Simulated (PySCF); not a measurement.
**UCAM-B3LYP/cc-pVTZ run of PO (Phosphorus monoxide)**

What is the vertical doublet–quartet gap of PO (Phosphorus monoxide) at UCAM-B3LYP/cc-pVTZ? Input form: a Python script.

The results are computed with PySCF 2.14.0.

2 further runs of the same task are left out: 2 set aside as unsound or not needed. Runs told in other sessions of the task aren't counted.

**1. The system as given**

The species is PO (2 atoms), meant as a doublet with charge 0. As SMILES, `O=[P]`. The coordinates come from a GFN2-xTB relaxation.

Bond lengths: O1–P2 1.455 Å.

**2. A single-point energy at UCAM-B3LYP/cc-pVTZ**

Input file start.xyz:

```xyz
2

O      0.000000     0.000000     0.000000
P      0.000000     0.000000     1.455090
```

Input file input.py:

```python
from pyscf import gto, dft

mol = gto.M(
    atom='start.xyz',
    basis='cc-pvtz',
    max_memory=1860,
    spin=1,
    verbose=3,
)

mf = dft.UKS(mol, xc='cam-b3lyp')
mf.grids.level = 5
mf.conv_tol = 1e-10
mf.kernel()
if not mf.converged:
    mf = mf.newton().run(mf.mo_coeff, mf.mo_occ)

energy = mf.e_tot
print('E(%s) = %.9f' % ('CAM-B3LYP', energy))
```

Launch:

```console
OMP_NUM_THREADS=1 python input.py
```

What it wrote:

```text
WARN: HOMO -0.141700800934181 >= LUMO -0.141700800934177

converged SCF energy = -416.567921599844  <S^2> = 0.75520939  2S+1 = 2.0052026
E(CAM-B3LYP) = -416.567921600
```

Wall time 11 s (1 thread of Arm Neoverse V1, shared host); peak memory 0.31 GiB.

**3. The quartet at the same level**

Input file run.py:

```python
from pyscf import gto, dft

mol = gto.Mole()
mol.atom = [
    ('O', (0.000000, 0.000000, 0.000000)),
    ('P', (0.000000, 0.000000, 1.455090)),
]
mol.spin = 3
mol.basis = 'cc-pvtz'
mol.max_memory = 1860
mol.verbose = 4
mol.charge = 0
mol.build()

ks = dft.UKS(mol, xc='cam-b3lyp')
ks.conv_tol = 1e-10
ks.grids.level = 5
ks.kernel()
if not ks.converged:
    ks = ks.newton().run(ks.mo_coeff, ks.mo_occ)

e_final = ks.e_tot
print(f'total energy: {e_final:.8f} hartree')
```

Launch:

```console
OMP_NUM_THREADS=1 python run.py
```

What it wrote:

```text
PySCF version 2.14.0

[INPUT] num. atoms = 2
[INPUT] num. electrons = 23
[INPUT] charge = 0
[INPUT] spin (= nelec alpha-beta = 2S) = 3
[INPUT] symmetry False subgroup None
[INPUT] Mole.unit = angstrom
[INPUT] Symbol           X                Y                Z      unit          X                Y                Z       unit  Magmom
[INPUT]  1 O      0.000000000000   0.000000000000   0.000000000000 AA    0.000000000000   0.000000000000   0.000000000000 Bohr   0.0
[INPUT]  2 P      0.000000000000   0.000000000000   1.455090000000 AA    0.000000000000   0.000000000000   2.749721586593 Bohr   0.0

nuclear repulsion = 43.6407818831825
number of shells = 18
number of NR pGTOs = 101
number of NR cGTOs = 64
basis = cc-pvtz
ecp = {}

******** <class 'pyscf.dft.uks.UKS'> ********
method = UKS
initial guess = minao
damping factor = 0
level_shift factor = 0
DIIS = <class 'pyscf.scf.diis.CDIIS'>
diis_start_cycle = 1
diis_space = 8
diis_damp = 0
SCF conv_tol = 1e-10
SCF conv_tol_grad = None
SCF max_cycles = 50
direct_scf = True
direct_scf_tol = 1e-13
number electrons alpha = 13  beta = 10
XC library pyscf.dft.libxc version 7.0.0
    S. Lehtola, C. Steigemann, M. J.T. Oliveira, and M. A.L. Marques.,  SoftwareX 7, 1–5 (2018)
XC functionals = cam-b3lyp
    T. Yanai, D. P. Tew, and N. C. Handy.,  Chem. Phys. Lett. 393, 51 (2004)
radial grids:
    Treutler-Ahlrichs [JCP 102, 346 (1995); DOI:10.1063/1.469408] (M4) radial grids

becke partition: Becke, JCP 88, 2547 (1988); DOI:10.1063/1.454033
pruning grids: <function nwchem_prune>
grids dens level: 5
symmetrized grids: False
atomic radii adjust function: <function treutler_atomic_radii_adjust>
small_rho_cutoff = 0
Set gradient conv threshold to 1e-05
tot grids = 86568
init E= -416.647830122811
[... the frontier-level lines of each cycle are left out ...]


cycle= 1 E= -416.29155300633  delta_E= 0.356  |g|= 0.513  |ddm|= 1.14
cycle= 2 E= -415.934509226907  delta_E= 0.357  |g|= 1.07  |ddm|= 0.703
cycle= 3 E= -416.404071201092  delta_E= -0.47  |g|= 0.0324  |ddm|= 0.453
cycle= 4 E= -416.404928436048  delta_E= -0.000857  |g|= 0.0158  |ddm|= 0.0381
cycle= 5 E= -416.40504894033  delta_E= -0.000121  |g|= 0.00359  |ddm|= 0.0112
cycle= 6 E= -416.405062163578  delta_E= -1.32e-05  |g|= 0.00054  |ddm|= 0.00437
cycle= 7 E= -416.405062693008  delta_E= -5.29e-07  |g|= 0.000386  |ddm|= 0.000966
cycle= 8 E= -416.405062852196  delta_E= -1.59e-07  |g|= 0.000199  |ddm|= 0.000522
cycle= 9 E= -416.405062912262  delta_E= -6.01e-08  |g|= 3.96e-05  |ddm|= 0.000405
cycle= 10 E= -416.405062917856  delta_E= -5.59e-09  |g|= 1.25e-05  |ddm|= 0.000126
cycle= 11 E= -416.405062918474  delta_E= -6.18e-10  |g|= 3.07e-06  |ddm|= 4.45e-05
cycle= 12 E= -416.4050629185  delta_E= -2.59e-11  |g|= 1.33e-06  |ddm|= 8.92e-06
Extra cycle  E= -416.405062918501  delta_E= -1.14e-12  |g|= 1.35e-06  |ddm|= 1.3e-06
converged SCF energy = -416.405062918501  <S^2> = 3.7599549  2S+1 = 4.0049744
total energy: -416.40506292 hartree
```

It took 10 s on 1 thread of Arm Neoverse V1, shared host; peak memory 0.31 GiB.

**4. Results**

At UCAM-B3LYP/cc-pVTZ:

| quantity | value |
| --- | --- |
| doublet: total energy | -416.56792 Eh |
| doublet: dipole moment | 2.05 D |
| doublet: HOMO energy (highest over α and β) | -6.97 eV |
| doublet: LUMO energy (lowest over α and β) | -1.93 eV |
| doublet: ⟨S²⟩ | 0.755 |
| quartet: total energy | -416.40506 Eh |
| quartet: dipole moment | 1.52 D |
| quartet: HOMO energy (highest over α and β) | -7.52 eV |
| quartet: LUMO energy (lowest over α and β) | -6.35 eV |
| quartet: ⟨S²⟩ | 3.760 |
| vertical energy of the quartet above the doublet | 4.432 eV |

In words: At this shape the quartet lies 4.43 eV (102 kcal/mol) above the doublet.
